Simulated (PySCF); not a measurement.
# CO2 (carbon dioxide), step by step

We compute a series of 20 runs (PBE0-D4/def2-TZVP, CCSD(T)/def2-TZVPP, RI-MP2/def2-QZVPP, PBE-D4/def2-TZVPP, r2SCAN-D4/def2-TZVPP, B3LYP-D4/def2-TZVPP, PBE0-D4/def2-TZVPP, wB97M-V/def2-TZVPP, and more) of CO2. 

The results are computed with PySCF 2.14.0.

**Measured values to compare with.**

NIST CCCBDB quotes, for the gas: vertical ionisation energy 13.78 eV.

The results are compared with them further down.

**1. The molecule**

CO2 has 3 atoms, charge 0, and is taken as a singlet. SMILES: `O=C=O`. All atoms were displaced at random from a relaxed shape. The run starts from this shape.

Bond lengths: O1–C2 1.143 Å, C2–O3 1.203 Å. Angles: O1–C2–O3 171.3°.

**2. A structure relaxation at PBE0-D4/def2-TZVP (density fitting with def2-universal-jkfit) (run 1)**

start.xyz reads:

```xyz
3

O      0.421046    -1.082266     0.087314
C     -0.008955    -0.031943    -0.049344
O     -0.393719     1.107600    -0.027778
```

run.py reads:

```python
from pyscf import gto, dft
from pyscf.geomopt.geometric_solver import kernel as optimise

mol = gto.Mole()
mol.atom = 'start.xyz'
mol.spin = 0
mol.verbose = 3
mol.basis = 'def2-tzvp'
mol.max_memory = 1860
mol.build()

mf = dft.RKS(mol)
mf.xc = 'pbe0'
mf = mf.density_fit(auxbasis='def2-universal-jkfit')
mf.grids.level = 4
mf.disp = 'd4'
mf.conv_tol = 1e-09
mf.max_cycle = 100
converged, mol_eq = optimise(mf, maxsteps=100)
print('converged:', converged)
print(mol_eq.tostring())

mf.reset(mol_eq)
mol = mol_eq
mf.kernel()
e_final = mf.e_tot
print('E = %.10f Eh' % e_final)
```

Run with:

```
$ OMP_NUM_THREADS=1 python run.py
```

Log:

```text
maxiter                   100
----------------------------------------------------------
Custom engine selected.
Bonds will be generated from interatomic distances less than 1.20 times sum of covalent radii
9 internal coordinates being used (instead of 9 Cartesians)
Internal coordinate system (atoms numbered from 1):
Distance 1-2
Distance 2-3
LinearAngleX 1-2-3
LinearAngleY 1-2-3
Translation-X 1-3
Translation-Y 1-3
Translation-Z 1-3
Rotation-A 1-3
Rotation-B 1-3
Rotation-C 1-3
> ===== Optimization Info: ====
> Job type: Energy minimization
> Maximum number of optimization cycles: 100
> Initial / maximum trust radius (Angstrom): 0.100 / 0.300
> Convergence Criteria:
> Will converge when all 5 criteria are reached:
>  |Delta-E| < 1.00e-06
>  RMS-Grad  < 3.00e-04
>  Max-Grad  < 4.50e-04
>  RMS-Disp  < 1.20e-03
>  Max-Disp  < 1.80e-03
> === End Optimization Info ===

Geometry optimization cycle 1
Cartesian coordinates (Angstrom)
 Atom        New coordinates             dX        dY        dZ
   O   0.421046  -1.082266   0.087314    0.000000  0.000000  0.000000
   C  -0.008955  -0.031943  -0.049344    0.000000  0.000000  0.000000
   O  -0.393719   1.107600  -0.027778    0.000000  0.000000  0.000000

WARN: Mole.unit (angstrom) is changed to Bohr

converged SCF energy = -188.461430223669
--------------- DFRKS_Scanner gradients ---------------
         x                y                z
0 O    -0.0043312090     0.0243990282     0.0085718931
1 C     0.0241617828    -0.0985710726    -0.0208090105
2 O    -0.0198288185     0.0741709408     0.0122329836
----------------------------------------------
cycle 1: E = -188.461430224  dE = -188.461  norm(grad) = 0.132154
Step    0 : Gradient = 7.630e-02/1.036e-01 (rms/max) Energy = -188.4614302237
Hessian Eigenvalues: 5.00000e-02 5.00000e-02 5.00000e-02 ... 2.50000e-01 1.03359e+00 1.39499e+00

Geometry optimization cycle 2
Cartesian coordinates (Angstrom)
 Atom        New coordinates             dX        dY        dZ
   O   0.411634  -1.082326   0.067845   -0.009412 -0.000060 -0.019469
   C   0.001357  -0.008915  -0.011270    0.010312  0.023028  0.038074
   O  -0.394675   1.084666  -0.046252   -0.000956 -0.022934 -0.018474
converged SCF energy = -188.467068154451
--------------- DFRKS_Scanner gradients ---------------
         x                y                z
0 O    -0.0019617020     0.0093577138     0.0026652566
1 C     0.0049119047    -0.0218773419    -0.0055557931
2 O    -0.0029490298     0.0125216023     0.0028909489
----------------------------------------------
cycle 2: E = -188.467068154  dE = -0.00563793  norm(grad) = 0.0283897
Step    1 : Displace = 3.377e-02/4.564e-02 (rms/max) Trust = 1.000e-01 (=) Grad = 1.639e-02/2.310e-02 (rms/max) E (change) = -188.4670681545 (-5.638e-03) Quality = 1.246
Hessian Eigenvalues: 5.00000e-02 5.00000e-02 5.00000e-02 ... 2.17608e-01 9.54334e-01 1.37572e+00

Geometry optimization cycle 3
Cartesian coordinates (Angstrom)
 Atom        New coordinates             dX        dY        dZ
   O   0.408791  -1.084238   0.060558   -0.002843 -0.001912 -0.007287
   C   0.005750  -0.001870   0.002978    0.004393  0.007044  0.014248
   O  -0.396273   1.079455  -0.053228   -0.001598 -0.005212 -0.006976
converged SCF energy = -188.467354607762
--------------- DFRKS_Scanner gradients ---------------
         x                y                z
0 O    -0.0003459412     0.0010542526     0.0000430362
1 C    -0.0010003945     0.0024413465    -0.0003211431
2 O     0.0013463707    -0.0034955286     0.0002781392
----------------------------------------------
cycle 3: E = -188.467354608  dE = -0.000286453  norm(grad) = 0.00473348
Step    2 : Displace = 1.176e-02/1.651e-02 (rms/max) Trust = 1.414e-01 (+) Grad = 2.733e-03/3.756e-03 (rms/max) E (change) = -188.4673546078 (-2.865e-04) Quality = 0.937
Hessian Eigenvalues: 5.00000e-02 5.00000e-02 5.00000e-02 ... 2.17608e-01 1.09889e+00 1.34155e+00

Geometry optimization cycle 4
Cartesian coordinates (Angstrom)
 Atom        New coordinates             dX        dY        dZ
   O   0.409016  -1.085063   0.060383    0.000225 -0.000825 -0.000175
   C   0.006033  -0.002237   0.003305    0.000283 -0.000366  0.000327
   O  -0.396782   1.080644  -0.053381   -0.000509  0.001190 -0.000153
converged SCF energy = -188.467361459829
--------------- DFRKS_Scanner gradients ---------------
         x                y                z
0 O     0.0000068565     0.0000187878     0.0000295430
1 C    -0.0000402068     0.0000333916    -0.0000600112
2 O     0.0000333610    -0.0000521574     0.0000304757
----------------------------------------------
cycle 4: E = -188.46736146  dE = -6.85207e-06  norm(grad) = 0.000111211
Step    3 : Displace = 9.614e-04/1.310e-03 (rms/max) Trust = 2.000e-01 (+) Grad = 6.421e-05/7.958e-05 (rms/max) E (change) = -188.4673614598 (-6.852e-06) Quality = 1.018
Hessian Eigenvalues: 4.99982e-02 5.00000e-02 5.00000e-02 ... 2.17608e-01 1.08644e+00 1.34014e+00

Geometry optimization cycle 5
Cartesian coordinates (Angstrom)
 Atom        New coordinates             dX        dY        dZ
   O   0.409000  -1.085094   0.060274   -0.000016 -0.000031 -0.000109
   C   0.006083  -0.002217   0.003425    0.000050  0.000019  0.000120
   O  -0.396816   1.080655  -0.053392   -0.000034  0.000011 -0.000010
converged SCF energy = -188.467361474097
--------------- DFRKS_Scanner gradients ---------------
         x                y                z
0 O     0.0000077692    -0.0000180233     0.0000047315
1 C    -0.0000100151     0.0000208884    -0.0000058931
2 O     0.0000022467    -0.0000028633     0.0000011623
----------------------------------------------
cycle 5: E = -188.467361474  dE = -1.42674e-08  norm(grad) = 3.15205e-05
Step    4 : Displace = 9.428e-05/1.313e-04 (rms/max) Trust = 2.828e-01 (+) Grad = 1.820e-05/2.390e-05 (rms/max) E (change) = -188.4673614741 (-1.427e-08) Quality = 1.041
Hessian Eigenvalues: 4.99982e-02 5.00000e-02 5.00000e-02 ... 2.17608e-01 1.08644e+00 1.34014e+00
Converged! =D

converged: True
O           0.40899984       -1.08509379        0.06027398
C           0.00608344       -0.00221745        0.00342457
O          -0.39681623        1.08065534       -0.05339172
converged SCF energy = -188.46736147413
E = -188.4673614741 Eh
```

Wall time 34 s (1 thread of Arm Neoverse V1, shared host); peak memory 0.88 GiB.

Steps, from the record of the run:

```
step  energy from the first frame kept (eV)  largest force (eV/Å)
   0                                 0.0000                5.3274
   1                                -0.1534                1.1879
   2                                -0.1612                0.1931
   3                                -0.1614                0.0041
   4                                -0.1614                0.0012
```

After the run. Bond lengths: O1–C2 1.157 Å, C2–O3 1.157 Å. Angles: O1–C2–O3 180.0°.

**3. Vibrational wavenumbers at PBE0-D4/def2-TZVP (density fitting with def2-universal-jkfit) (run 2)**

input.xyz reads:

```xyz
3

O      0.000000     0.000000    -1.156798
C      0.000000     0.000000     0.000000
O      0.000000     0.000000     1.156798
```

input.py reads:

```python
import numpy
from pyscf import gto, dft, symm
from pyscf.hessian import thermo

molecule = gto.Mole()
molecule.atom = 'input.xyz'
molecule.basis = 'def2-tzvp'
molecule.charge = 0
molecule.max_memory = 1860
molecule.verbose = 3
molecule.build()

mf = dft.RKS(molecule)
mf.xc = 'pbe0'
mf = mf.density_fit(auxbasis='def2-universal-jkfit')
mf.disp = 'd4'
mf.max_cycle = 100
mf.conv_tol = 1e-09
mf.grids.level = 4
mf.kernel()

energy = mf.e_tot
print('E(%s) = %.9f' % ('PBE0', energy))
hess = mf.Hessian().kernel()
modes = thermo.harmonic_analysis(molecule, hess)
print('frequencies (1/cm)', numpy.round(modes['freq_wavenumber'], 1))
symm.geom.TOLERANCE = 1e-3  # for the symmetry number
th = thermo.thermo(mf, modes['freq_au'], 298.15, 101325)
thermo.dump_thermo(molecule, th)
```

Run with:

```
$ OMP_NUM_THREADS=1 python input.py
```

Log:

```text
converged SCF energy = -188.467361393761
E(PBE0) = -188.467361394

WARN: DFTD4 does not support analytical Hessian, using finite difference.

WARN: Mole.unit (angstrom) is changed to Bohr

frequencies (1/cm) [ 687.4  687.4 1394.1 2453.9]
temperature 298.1500 [K]
pressure 101325.00 [Pa]
Rotational constants [GHz] inf 11.80264 11.80264
Symmetry number 2
Zero-point energy (ZPE) 0.01190 [Eh]   31238.935 [J/mol]
                           tot       elec      trans        rot        vib
Entropy [J/mol/K]       213.360      0.000    155.944     54.650      2.767
Cv [J/mol/K]             28.389      0.000     12.472      8.314      7.603
Cp [J/mol/K]             36.703      0.000     20.786      8.314      7.603
Internal energy [J/mol]                      3718.434   2478.956  31877.841
Internal energy [Eh]   -188.45286  -188.46736
Enthalpy [J/mol]                             6197.391   2478.956  31877.841
Enthalpy [Eh]          -188.45192
Gibbs free energy [J/mol]                  -40297.197 -13814.820  31052.856
Gibbs free energy [Eh] -188.47614
```

Run time: 56 s. Hardware: 1 thread of Arm Neoverse V1, shared host; peak memory 1.2 GiB.

Runs 3 to 7 aren't shown in full; the table further down has their settings and results.

**4. The energy at PBE0-D4/def2-TZVPP (run 8)**

run.py reads:

```python
from pyscf import gto, dft

system = gto.M(
    atom='''
O        0.409000      -1.085094       0.060274
C        0.006083      -0.002217       0.003425
O       -0.396816       1.080655      -0.053392
''',
    max_memory=1860,
    verbose=3,
    spin=0,
    charge=0,
    basis='def2-tzvpp',
)

calc0 = dft.RKS(system, xc='pbe0')
calc0.disp = 'd4'
calc0.grids.level = 5
calc0.conv_tol = 1e-10
calc0.kernel()
if not calc0.converged:
    calc0 = calc0.newton().run(calc0.mo_coeff, calc0.mo_occ)

etot = calc0.e_tot
print('E = %.10f Eh' % etot)
```

Run with:

```
$ OMP_NUM_THREADS=1 python run.py
```

Log:

```text
converged SCF energy = -188.467366124246
E = -188.4673661242 Eh
```

It took 8.7 s on 1 thread of Arm Neoverse V1, shared host; peak memory 0.44 GiB.

Runs 9 to 19 aren't shown in full; the table further down has their settings and results.

**5. The doublet cation: the energy at UB3LYP/6-31G(d) (spherical functions) (run 20)**

input.py reads:

```python
from pyscf import gto, dft

system = gto.Mole()
system.atom = [
    ('O', (0.409000, -1.085094, 0.060274)),
    ('C', (0.006083, -0.002217, 0.003425)),
    ('O', (-0.396816, 1.080655, -0.053392)),
]
system.basis = '6-31g*'
system.charge = 1
system.max_memory = 1860
system.spin = 1
system.verbose = 3
system.build()

mf = dft.UKS(system)
mf.xc = 'b3lyp'
mf.grids.level = 5
mf.conv_tol = 1e-10
mf.kernel()
if not mf.converged:
    mf = mf.newton().run(mf.mo_coeff, mf.mo_occ)

e_tot = mf.e_tot
print('Final energy', e_tot)
```

Run with:

```
$ OMP_NUM_THREADS=1 python input.py
```

Log:

```text
converged SCF energy = -188.074681415658  <S^2> = 0.77666715  2S+1 = 2.0264917
Final energy -188.07468141565772
```

Run time: 6.9 s. Hardware: 1 thread of Arm Neoverse V1, shared host; peak memory 0.26 GiB.

**6. All runs side by side**

```
run                                                          level         task  optimizer  partner  energy (Eh)  dipole moment (D) of the reference  HOMO energy (eV)  LUMO energy (eV)  wall time
  1  PBE0-D4/def2-TZVP (density fitting with def2-universal-jkfit)     optimise  geomeTRIC     base  -188.467361                                0.00            -10.69              0.81       34 s
  2  PBE0-D4/def2-TZVP (density fitting with def2-universal-jkfit)  frequencies          –     base  -188.467361                                0.00            -10.69              0.81       56 s
  3                                             CCSD(T)/def2-TZVPP       energy          –     base  -188.333710                                0.00            -14.81              3.65       26 s
  4  RI-MP2/def2-QZVPP (density fitting with def2-universal-jkfit)       energy          –     base  -188.369618                                0.00            -14.83              3.24      1.8 s
  5                                              PBE-D4/def2-TZVPP       energy          –     base  -188.479445                                0.00             -9.03             -0.15      8.4 s
  6                                           r2SCAN-D4/def2-TZVPP       energy          –     base  -188.579721                                0.00             -9.42              0.22       17 s
  7                                            B3LYP-D4/def2-TZVPP       energy          –     base  -188.671496                                0.00            -10.42              0.38      8.7 s
  8                                             PBE0-D4/def2-TZVPP       energy          –     base  -188.467366                                0.00            -10.69              0.81      8.7 s
  9                                             wB97M-V/def2-TZVPP       energy          –     base  -188.623274                                0.00            -13.03              2.39       34 s
 10                                              B2PLYP/def2-TZVPP       energy          –     base  -188.550835                                0.00            -12.22              1.73      9.6 s
 11                                               SVWN5/def2-TZVPP       energy          –     base  -187.272398                                0.00             -9.28             -0.47      6.3 s
 12                                              M06-2X/def2-TZVPP       energy          –     base  -188.596932                                0.00            -12.30              1.49       20 s
 13                             B3LYP/6-31G* (spherical functions)       energy          –     base  -188.576886                                0.00            -10.06              1.06      3.9 s
 14                                                      HF/STO-3G       energy          –     base  -185.063767                                0.00            -10.74              9.04     0.95 s
 15                                            UCCSD(T)/def2-TZVPP       energy          –   cation  -187.829500                                   –            -24.65            -10.28    2.2 min
 16                                             UPBE-D4/def2-TZVPP       energy          –   cation  -187.977374                                   –            -18.73            -18.30       16 s
 17                                           UB3LYP-D4/def2-TZVPP       energy          –   cation  -188.163640                                   –            -20.20            -17.21       18 s
 18                                            UPBE0-D4/def2-TZVPP       energy          –   cation  -187.962110                                   –            -20.47            -16.79       17 s
 19                                           U-wB97M-V/def2-TZVPP       energy          –   cation  -188.116806                                   –            -22.79            -14.53       61 s
 20                            UB3LYP/6-31G* (spherical functions)       energy          –   cation  -188.074681                                   –            -20.17            -17.24      6.9 s
```

**7. Results**

```
                                                               quantity          value
                                   doublet cation, run 20: total energy  -188.07468 Eh
             doublet cation, run 20: HOMO energy (highest over α and β)      -20.17 eV
              doublet cation, run 20: LUMO energy (lowest over α and β)      -17.24 eV
                                           doublet cation, run 20: ⟨S²⟩          0.777
 vertical ionisation energy (to the doublet cation), CCSD(T)/def2-TZVPP      13.720 eV
  vertical ionisation energy (to the doublet cation), PBE-D4/def2-TZVPP      13.662 eV
vertical ionisation energy (to the doublet cation), B3LYP-D4/def2-TZVPP      13.819 eV
 vertical ionisation energy (to the doublet cation), PBE0-D4/def2-TZVPP      13.749 eV
 vertical ionisation energy (to the doublet cation), wB97M-V/def2-TZVPP      13.782 eV
       vertical ionisation energy (to the doublet cation), B3LYP/6-31G*      13.666 eV
```

At CCSD(T)/def2-TZVPP: removing an electron at fixed nuclei costs 13.72 eV (1324 kJ/mol). The measured vertical value is 13.78 eV (NIST CCCBDB): this level is 0.06 eV (0.4 %) too low. Its partner is spin-contaminated (⟨S²⟩ = 0.95 against 0.75), so the difference is in doubt. At PBE-D4/def2-TZVPP: the vertical ionisation energy comes to 13.66 eV (1318 kJ/mol). −ε(HOMO) before ionisation, 9.03 eV, is 4.63 eV below this ionisation energy. The measured vertical value is 13.78 eV (NIST CCCBDB): this level is 0.12 eV (0.9 %) too low. Totals of different functionals can't be ranked against each other. In run 14 the basis is minimal, so the values are rough. Spin contamination of the reference: run 15 ⟨S²⟩ = 0.95. All runs together took 8.1 min, the longest 2.2 min.
